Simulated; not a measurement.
**PH4 (doublet): correlated methods under varied settings at distance P1–H3 = 1.715 Å**

Aim: run PH4 (doublet) at one geometry under a spread of methods and options, and see what each costs and gives.

Method: the settings change from run to run; program: unnamed code, Gaussian basis.

21 further runs of the same task are left out: 17 that didn't finish, 4 set aside as unsound or not needed.

### 1 The system

The geometry derives from a PBE0/def2-TZVP stationary point (not a proven minimum). One bond is set to the value named and the two fragments are kept rigid.

5 atoms, charge 0, spin multiplicity 2.

Atoms are counted from 1 here; the program's logs count them from 0.

Bond lengths: P1–H2 1.519 Å, P1–H4 1.410 Å, P1–H5 1.519 Å. Angles: H2–P1–H4 92.8°, H2–P1–H5 171.2°, H4–P1–H5 92.8°.

### 2 MP2 on ROHF/STO-3G

in.yaml

```yaml
crystal:
  periodic: [false, false, false]
  atoms:
    - {symbol: P, position_ang: [0.051289, -0.006721, 0.000000]}
    - {symbol: H, position_ang: [0.167239, -0.006721, -1.514668]}
    - {symbol: H, position_ang: [-1.053594, 1.304941, 0.000000]}
    - {symbol: H, position_ang: [-0.856968, -1.084959, 0.000000]}
    - {symbol: H, position_ang: [0.167239, -0.006721, 1.514668]}
basis:
  gaussian: {orbitals: STO-3G}
magnetization: {spin_polarized: false, initial_magnetization: 1}
correlation: {method: mp2, electrons: valence}
accuracy: high
scf: {lower_state_search: off}
```

Started as:

```console
$ dft run in.yaml --threads 1 --pin off --events-out ev --progress --plain --max-ram 2393MiB
```

Log:

```text
Functional definition: HF
  name "HF"
  cite "Fock, Z. Phys. 61, 126 (1930) doi:10.1007/BF01340294"
  parent pbe
  exchange = exact_x
  correlation = 0
these checks for a lower state are left out or cut short: stability, starts, cluster_reference, orbital_swaps, neighbouring_geometries, increment
201 factors; integrals over basis functions are off by at most 2.8e-9 eV
mean field evaluation 1: about -9224.8184 eV, gradient 4.7e0 eV
mean field evaluation 2: about -9224.8614 eV, gradient 4.6e0 eV
mean field evaluation 4: about -9224.9695 eV, gradient 2.1e-1 eV
mean field evaluation 8: about -9224.9698 eV, gradient 9.8e-6 eV
mean field -9224.96978537 eV, -339.0113867033 hartree, gradient 1.8e-8 eV, S^2 0.750000; 0 other end points of the search recorded, 0 dependent functions left out
5 core orbitals not correlated: weight in the atoms' cores, before any rotation towards them, 1.000 or more for the frozen orbitals, at most 0.000 for the correlated occupied ones
reference -9224.96978537 eV, -339.0113867033 hartree; 5, 4 occupied and 3, 4 virtual orbitals, 201 factors
second order -1.55230247 eV of doubles, -0.15607491 eV of singles
Total energy: -9226.67816275 eV, -339.0741684142 hartree
Checks for a lower state left out: stability, starts, cluster_reference, orbital_swaps, neighbouring_geometries, increment
```

Wall time 0.06 s (1 thread of Intel Xeon Platinum 8488C, shared host).

### 3 CASSCF(3,4)/6-31G

Changes to in.yaml since step 2:

```diff
@@ -9,6 +9,4 @@
 basis:
-  gaussian: {orbitals: STO-3G}
+  gaussian: {orbitals: 6-31G}
 magnetization: {spin_polarized: false, initial_magnetization: 1}
-correlation: {method: mp2, electrons: valence}
-accuracy: high
-scf: {lower_state_search: off}
+correlation: {active_space: {window: {electrons: 3, orbitals: 4}}}
```

Same command.

Log:

```text
Functional definition: HF
  name "HF"
  cite "Fock, Z. Phys. 61, 126 (1930) doi:10.1007/BF01340294"
  parent pbe
  exchange = exact_x
  correlation = 0
268 factors; integrals over basis functions are off by at most 2.5e-4 eV
mean field evaluation 1: about -9328.8086 eV, gradient 7.4e0 eV
mean field evaluation 2: about -9328.8120 eV, gradient 7.4e0 eV
mean field evaluation 4: about -9329.1129 eV, gradient 2.8e-1 eV
mean field evaluation 8: about -9329.1135 eV, gradient 2.6e-6 eV
mean field -9329.11352942 eV, -342.8385987060 hartree, gradient 2.2e-6 eV, S^2 0.750000; 0 other end points of the search recorded, 0 dependent functions left out
reference -9329.11352942 eV, -342.8385987060 hartree; 10, 9 occupied and 11, 12 virtual orbitals, 268 factors
state -9329.82157363 eV, -342.8646188507 hartree
Total energy: -9329.82157363 eV, -342.8646188507 hartree
```

Wall time 0.3 s (1 thread of Intel Xeon Platinum 8488C, shared host).

From the report: 24 determinants; active occupations 1.94, 1.00, 0.06, 0.00.

### 4 CASCI(1,2)/6-31G

Changes to in.yaml since step 3:

```diff
@@ -9,4 +9,4 @@
 basis:
-  gaussian: {orbitals: 6-31G}
+  gaussian: {orbitals: 6-31G, fitting: {mean_field: def2-universal-jkfit}}
 magnetization: {spin_polarized: false, initial_magnetization: 1}
-correlation: {active_space: {window: {electrons: 3, orbitals: 4}}}
+correlation: {active_space: {window: {electrons: 1, orbitals: 2}, fixed_orbitals: true}}
```

The command is unchanged.

Log:

```text
Functional definition: HF
  name "HF"
  cite "Fock, Z. Phys. 61, 126 (1930) doi:10.1007/BF01340294"
  parent pbe
  exchange = exact_x
  correlation = 0
200 factors; integrals over basis functions are off by at most 1.4e-1 eV
mean field evaluation 1: about -9328.8137 eV, gradient 7.4e0 eV
mean field evaluation 2: about -9329.0985 eV, gradient 1.5e0 eV
mean field evaluation 4: about -9329.1147 eV, gradient 6.8e-4 eV
mean field -9329.11465240 eV, -342.8386399745 hartree, gradient 7.4e-7 eV, S^2 0.750000; 0 other end points of the search recorded, 0 dependent functions left out
reference -9329.11465240 eV, -342.8386399745 hartree; 10, 9 occupied and 11, 12 virtual orbitals, 200 factors
state -9329.11465240 eV, -342.8386399745 hartree
Total energy: -9329.11465240 eV, -342.8386399745 hartree
```

Run time: 0.06 s. Hardware: 1 thread of Intel Xeon Platinum 8488C, shared host.

From the report: 2 determinants; active occupations 1.00, 0.00. With so small a space the active step adds no correlation: the energy is the mean field's.

### 5 MP2 on UHF/6-31G

Changes to in.yaml since step 4:

```diff
@@ -9,4 +9,5 @@
 basis:
-  gaussian: {orbitals: 6-31G, fitting: {mean_field: def2-universal-jkfit}}
-magnetization: {spin_polarized: false, initial_magnetization: 1}
-correlation: {active_space: {window: {electrons: 1, orbitals: 2}, fixed_orbitals: true}}
+  gaussian: {orbitals: 6-31G}
+magnetization: {spin_polarized: true, initial_magnetization: 1}
+hamiltonian: {pseudopotentials: {relativity: scalar}}
+correlation: {method: mp2, electrons: outside_noble_gas}
```

Launched as before.

Log:

```text
Functional definition: HF
  name "HF"
  cite "Fock, Z. Phys. 61, 126 (1930) doi:10.1007/BF01340294"
  parent pbe
  exchange = exact_x
  correlation = 0
271 factors; integrals over basis functions are off by at most 2.5e-4 eV
mean field evaluation 1: about -9348.7265 eV, gradient 6.3e0 eV
mean field evaluation 2: about -9348.7300 eV, gradient 6.3e0 eV
mean field evaluation 4: about -9349.2392 eV, gradient 8.0e-1 eV
mean field evaluation 8: about -9349.2569 eV, gradient 6.9e-3 eV
mean field -9349.25689392 eV, -343.5788536977 hartree, gradient 2.5e-6 eV, S^2 0.793405; 0 other end points of the search recorded, 0 dependent functions left out
5 core orbitals not correlated: weight in the atoms' cores, before any rotation towards them, 1.000 or more for the frozen orbitals, at most 0.000 for the correlated occupied ones
reference -9349.25689392 eV, -343.5788536977 hartree; 5, 4 occupied and 11, 12 virtual orbitals, 271 factors
second order -1.95634683 eV of doubles, -0.00000000 eV of singles
Total energy: -9351.21324076 eV, -343.6507481178 hartree
Relativity: scalar
```

It took 0.12 s on 1 thread of Intel Xeon Platinum 8488C, shared host.

From the report: ⟨S²⟩ of the determinant 0.793 (pure doublet: 0.75).

### 6 NEVPT4(SD)(9,5)/6-31G

Changes to in.yaml since step 5:

```diff
@@ -10,4 +10,3 @@
   gaussian: {orbitals: 6-31G}
-magnetization: {spin_polarized: true, initial_magnetization: 1}
-hamiltonian: {pseudopotentials: {relativity: scalar}}
-correlation: {method: mp2, electrons: outside_noble_gas}
+magnetization: {spin_polarized: false, initial_magnetization: 1}
+correlation: {method: fic_nevpt4_sd, electrons: valence, active_space: {window: {electrons: 9, orbitals: 5}}}
```

Launched as before.

Log:

```text
Functional definition: HF
  name "HF"
  cite "Fock, Z. Phys. 61, 126 (1930) doi:10.1007/BF01340294"
  parent pbe
  exchange = exact_x
  correlation = 0
268 factors; integrals over basis functions are off by at most 2.5e-4 eV
mean field evaluation 1: about -9328.8086 eV, gradient 7.4e0 eV
mean field evaluation 2: about -9328.8120 eV, gradient 7.4e0 eV
mean field evaluation 4: about -9329.1129 eV, gradient 2.8e-1 eV
mean field evaluation 8: about -9329.1135 eV, gradient 2.6e-6 eV
mean field -9329.11352942 eV, -342.8385987060 hartree, gradient 2.2e-6 eV, S^2 0.750000; 0 other end points of the search recorded, 0 dependent functions left out
reference -9329.11352942 eV, -342.8385987060 hartree; 10, 9 occupied and 11, 12 virtual orbitals, 268 factors
state -9329.11352942 eV, -342.8385987060 hartree
state -9329.11352942 eV, -342.8385987060 hartree; corrected -9331.89044537 eV, -342.9406484848 hartree
Total energy: -9331.89044537 eV, -342.9406484848 hartree
```

It took 0.3 s on 1 thread of Intel Xeon Platinum 8488C, shared host.

From the report: 4 determinants; active occupations 2.00, 2.00, 2.00, 2.00, 1.00.

### 7 CCSD on UHF/cc-pVDZ

Changes to in.yaml since step 6:

```diff
@@ -9,4 +9,5 @@
 basis:
-  gaussian: {orbitals: 6-31G}
-magnetization: {spin_polarized: false, initial_magnetization: 1}
-correlation: {method: fic_nevpt4_sd, electrons: valence, active_space: {window: {electrons: 9, orbitals: 5}}}
+  gaussian: {orbitals: cc-pVDZ}
+magnetization: {spin_polarized: true, initial_magnetization: 1}
+correlation: {method: ccsd, electrons: outside_noble_gas}
+scf: {lower_state_search: full}
```

Launched as before.

Log (excerpt; [...] marks lines left out):

```text
Functional definition: HF
  name "HF"
  cite "Fock, Z. Phys. 61, 126 (1930) doi:10.1007/BF01340294"
  parent pbe
[...]
365 factors; integrals over basis functions are off by at most 1.2e-3 eV
[...]
mean field -9331.75577302 eV, -342.9356993674 hartree, gradient 2.1e-6 eV, S^2 0.790324; 4 other end points of the search recorded, 0 dependent functions left out
determinant -9331.75577302 eV, -342.9356993674 hartree, with singles and doubles -9336.61915654 eV, -343.1144254150 hartree
determinant -9328.49501443 eV, -342.8158686994 hartree, with singles and doubles -9333.59774766 eV, -343.0033906867 hartree
5 core orbitals not correlated: weight in the atoms' cores, before any rotation towards them, 1.000 or more for the frozen orbitals, at most 0.000 for the correlated occupied ones
reference -9331.75577302 eV, -342.9356993674 hartree; 5, 4 occupied and 28, 29 virtual orbitals, 365 factors
second order -3.91929045 eV of doubles, -0.00000000 eV of singles
cycle   1  -4.86348984 eV  change   -1.1e-4 eV  update   5.8e-4
[...]
cycle   8  -4.86360224 eV  change    5.3e-6 eV  update   1.5e-6
Total energy: -9336.61937526 eV, -343.1144334529 hartree
```

It took 0.81 s on 1 thread of Intel Xeon Platinum 8488C, shared host.

From the report: ⟨S²⟩ of the determinant 0.790 (pure doublet: 0.75); correlation -4.8636 eV; T1 0.018; largest double amplitude 0.08.

### 8 BCCD on ROHF/def2-mTZVP

Changes to in.yaml since step 7:

```diff
@@ -9,5 +9,6 @@
 basis:
-  gaussian: {orbitals: cc-pVDZ}
-magnetization: {spin_polarized: true, initial_magnetization: 1}
-correlation: {method: ccsd, electrons: outside_noble_gas}
+  gaussian: {orbitals: def2-mTZVP}
+magnetization: {spin_polarized: false, initial_magnetization: 1}
+correlation: {method: bccd, electrons: all}
 scf: {lower_state_search: full}
+output: {forces: true}
```

Same command.

Log (excerpt; [...] marks lines left out):

```text
Functional definition: HF
  name "HF"
  cite "Fock, Z. Phys. 61, 126 (1930) doi:10.1007/BF01340294"
  parent pbe
[...]
321 factors; integrals over basis functions are off by at most 8.8e-4 eV
[...]
mean field -9331.40244132 eV, -342.9227146667 hartree, gradient 3.0e-6 eV, S^2 0.750000; 4 other end points of the search recorded, 0 dependent functions left out
determinant -9331.40244132 eV, -342.9227146667 hartree, with singles and doubles -9336.38974414 eV, -343.1059946649 hartree
determinant -9328.28428893 eV, -342.8081246798 hartree, with singles and doubles -9333.50477157 eV, -342.9999738786 hartree
reference -9331.40244132 eV, -342.9227146667 hartree; 10, 9 occupied and 24, 25 virtual orbitals, 321 factors
second order -4.02387007 eV of doubles, -0.09295049 eV of singles
cycle   1  -4.98814696 eV  change   -8.4e-4 eV  update   8.3e-3
[...]
cycle  11  -4.98282030 eV  change   -7.2e-7 eV  update   1.3e-6
[...]
Total energy: -9336.38526162 eV, -343.1058299352 hartree
Atom 0 at     0.051289    -0.006721     0.000000 Å, force    -1.770039     2.285673    -0.000000 eV/Å
Atom 1 at     0.167239    -0.006721    -1.514668 Å, force    -0.044983     0.089681    -0.296355 eV/Å
Atom 2 at    -1.053594     1.304941     0.000000 Å, force     1.983755    -2.419649     0.000000 eV/Å
Atom 3 at    -0.856968    -1.084959     0.000000 Å, force    -0.123750    -0.045386     0.000000 eV/Å
Atom 4 at     0.167239    -0.006721     1.514668 Å, force    -0.044983     0.089681     0.296355 eV/Å
Dipole moment:    -0.064357    -0.053841    -0.000000 e Å
```

Run time: 2.9 s. Hardware: 1 thread of Intel Xeon Platinum 8488C, shared host.

From the report: correlation -4.9828 eV; largest double amplitude 0.07.

### 9 CCSD(T) on UHF/6-31G

Changes to in.yaml since step 8:

```diff
@@ -9,6 +9,6 @@
 basis:
-  gaussian: {orbitals: def2-mTZVP}
-magnetization: {spin_polarized: false, initial_magnetization: 1}
-correlation: {method: bccd, electrons: all}
-scf: {lower_state_search: full}
+  gaussian: {orbitals: 6-31G}
+magnetization: {spin_polarized: true, initial_magnetization: 1}
+correlation: {method: ccsd_t, electrons: outside_noble_gas}
+scf: {lower_state_search: off}
 output: {forces: true}
```

The command is unchanged.

Log (excerpt; [...] marks lines left out):

```text
Functional definition: HF
  name "HF"
  cite "Fock, Z. Phys. 61, 126 (1930) doi:10.1007/BF01340294"
  parent pbe
[...]
268 factors; integrals over basis functions are off by at most 2.5e-4 eV
[...]
mean field -9329.33661989 eV, -342.8467971294 hartree, gradient 2.5e-6 eV, S^2 0.792789; 0 other end points of the search recorded, 0 dependent functions left out
5 core orbitals not correlated: weight in the atoms' cores, before any rotation towards them, 1.000 or more for the frozen orbitals, at most 0.000 for the correlated occupied ones
reference -9329.33661989 eV, -342.8467971294 hartree; 5, 4 occupied and 11, 12 virtual orbitals, 268 factors
second order -1.95688426 eV of doubles, -0.00000000 eV of singles
cycle   1  -2.43568088 eV  change   -4.8e-1 eV  update   6.4e-2
[...]
cycle  13  -2.73158238 eV  change   -9.3e-7 eV  update   8.7e-7
perturbative correction -0.03560876 eV, -0.0013085978 hartree
[...]
Total energy: -9332.10381103 eV, -342.9484895282 hartree
Atom 0 at     0.051289    -0.006721     0.000000 Å, force    -0.999207     2.278828     0.000000 eV/Å
Atom 1 at     0.167239    -0.006721    -1.514668 Å, force    -0.016736     0.133708    -1.136770 eV/Å
Atom 2 at    -1.053594     1.304941     0.000000 Å, force     1.605998    -1.937941    -0.000000 eV/Å
Atom 3 at    -0.856968    -1.084959     0.000000 Å, force    -0.573319    -0.608304    -0.000000 eV/Å
Atom 4 at     0.167239    -0.006721     1.514668 Å, force    -0.016736     0.133708     1.136770 eV/Å
Dipole moment:    -0.154214    -0.060512    -0.000000 e Å
Checks for a lower state left out: starts, cluster_reference, orbital_swaps, neighbouring_geometries, increment
```

Wall time 0.42 s (1 thread of Intel Xeon Platinum 8488C, shared host).

From the report: ⟨S²⟩ of the determinant 0.793 (pure doublet: 0.75); correlation -2.7672 eV; T1 0.014; largest double amplitude 0.08.

### 10 CCSD(T) on ROHF/cc-pVDZ

Changes to in.yaml since step 9:

```diff
@@ -9,6 +9,6 @@
 basis:
-  gaussian: {orbitals: 6-31G}
-magnetization: {spin_polarized: true, initial_magnetization: 1}
-correlation: {method: ccsd_t, electrons: outside_noble_gas}
-scf: {lower_state_search: off}
+  gaussian: {orbitals: cc-pVDZ}
+magnetization: {spin_polarized: false, initial_magnetization: 1}
+correlation: {method: ccsd_t, electrons: all}
+scf: {lower_state_search: light}
 output: {forces: true}
```

The command is unchanged.

Log (excerpt; [...] marks lines left out):

```text
Functional definition: HF
  name "HF"
  cite "Fock, Z. Phys. 61, 126 (1930) doi:10.1007/BF01340294"
  parent pbe
[...]
365 factors; integrals over basis functions are off by at most 1.2e-3 eV
[...]
mean field -9331.53981937 eV, -342.9277632169 hartree, gradient 5.6e-6 eV, S^2 0.750000; 1 other end points of the search recorded, 0 dependent functions left out
[...]
determinant -9331.53981937 eV, -342.9277632169 hartree, with singles and doubles -9336.81133766 eV, -343.1214879410 hartree
determinant -9328.34043732 eV, -342.8101880953 hartree, with singles and doubles -9333.79347158 eV, -343.0105834081 hartree
reference -9331.53981937 eV, -342.9277632169 hartree; 10, 9 occupied and 28, 29 virtual orbitals, 365 factors
second order -4.26263268 eV of doubles, -0.10089645 eV of singles
cycle   1  -5.27172350 eV  change   -2.1e-4 eV  update   8.1e-4
[...]
cycle   8  -5.27192729 eV  change    3.0e-6 eV  update   1.1e-6
perturbative correction -0.13471733 eV, -0.0049507706 hartree
[...]
Total energy: -9336.94646399 eV, -343.1264537421 hartree
Atom 0 at     0.051289    -0.006721     0.000000 Å, force    -1.681954     2.463251     0.000000 eV/Å
Atom 1 at     0.167239    -0.006721    -1.514668 Å, force    -0.094265     0.102131    -0.264397 eV/Å
Atom 2 at    -1.053594     1.304941     0.000000 Å, force     2.075721    -2.530014    -0.000000 eV/Å
Atom 3 at    -0.856968    -1.084959     0.000000 Å, force    -0.205237    -0.137500    -0.000000 eV/Å
Atom 4 at     0.167239    -0.006721     1.514668 Å, force    -0.094265     0.102131     0.264397 eV/Å
Dipole moment:    -0.055405    -0.051612    -0.000000 e Å
```

Wall time 4.4 s (1 thread of Intel Xeon Platinum 8488C, shared host).

From the report: correlation -5.4066 eV; T1 0.017; largest double amplitude 0.08.

### 11 The runs in one table

Where basis and cores are those of an earlier FCI/6-31G run (-9332.1196 eV), and the state is the same kind, the miss against it is given.

```tsv
level	correlated	functions	energy (eV)	from FCI (meV)	time
MP2 on ROHF/STO-3G	valence	13	-9226.6782		0.06 s
CASSCF(3,4)/6-31G		21	-9329.8216	2298.0	0.3 s
CASCI(1,2)/6-31G		21	-9329.1147	3004.9	0.06 s
MP2 on UHF/6-31G (relativity set)	outside noble gas	21	-9351.2132		0.12 s
NEVPT4(SD)(9,5)/6-31G	valence	21	-9331.8904		0.3 s
CCSD on UHF/cc-pVDZ	outside noble gas	38	-9336.6194		0.81 s
BCCD on ROHF/def2-mTZVP	all	34	-9336.3853		2.9 s
CCSD(T) on UHF/6-31G	outside noble gas	21	-9332.1038	15.8	0.42 s
CCSD(T) on ROHF/cc-pVDZ	all	38	-9336.9465		4.4 s
```

### 12 Outcome

```
quantity                           value
    runs                               9
quickest      MP2 on ROHF/STO-3G, 0.06 s
 slowest  CCSD(T) on ROHF/cc-pVDZ, 4.4 s
```

In words: Total energies in different bases, with other cores or another treatment of relativity can't be set against each other. CCSD(T) on ROHF/cc-pVDZ took 73 times as long as MP2 on ROHF/STO-3G; the jobs differ in more than the method. Hartree-Fock, CASSCF and CASCI lack dynamic correlation by design.
